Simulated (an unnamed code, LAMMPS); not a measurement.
# Formation enthalpy of antifluorite Mg₂Si: levels of theory against measurement

Reference value: -0.269 eV/atom (measured, 298 K, copied from a table, unchecked, not corrected to a static lattice; as tabulated in Wang et al. (2021), doi:10.1038/s41598-021-94550-5).

Question: What do MEAM AlSiMgCuFe.meam, LDA, PBE, PBE-D3(BJ), HSE06 give, and how far is each from the reference?

Answer: 
| level (code) | value (eV/atom) | difference (eV/atom) |
|---|---|---|
| MEAM AlSiMgCuFe.meam (LAMMPS) | 0.042 | +0.311 |
| LDA (unnamed code) | -0.173 | +0.096 |
| PBE (unnamed code) | -0.159 | +0.110 |
| PBE-D3(BJ) (unnamed code) | -0.162 | +0.107 |
| HSE06 (unnamed code) | -0.189 | +0.080 |

Leaving aside MEAM AlSiMgCuFe.meam, which can be fitted to such values or carry a doubt: Of these levels HSE06 (+0.080 eV/atom) comes nearest. Farthest off: PBE (+0.110 eV/atom), with PBE-D3(BJ) (+0.107 eV/atom) close to it. Within 0.1 eV/atom: LDA, HSE06. The least costly first-principles kind among them: DFT without exact exchange (LDA). All 4 levels lie above the reference.

The measured value isn't corrected to a static lattice, so vibrations enter the comparison.  MEAM AlSiMgCuFe.meam: the potential file covers more elements than this solid holds. HSE06: the enthalpy is taken against hcp Mg and diamond Si, and hybrids on metals such as Mg are sensitive to the k mesh and can open a false gap, so its small lead over LDA is uncertain. Each level is taken at its own relaxed cell. The unnamed code's density-functional and Hartree–Fock values are scalar-relativistic unless marked +SOC, with PAW data made under PBE.

Empirical potentials (MEAM AlSiMgCuFe.meam) are fitted to chosen data, which need not cover the solid at hand: agreement can be built in, and what lay outside the fit can be far off.

Differences are worked out from the printed values.

The unnamed code is a quantum-chemistry and plane-wave program.
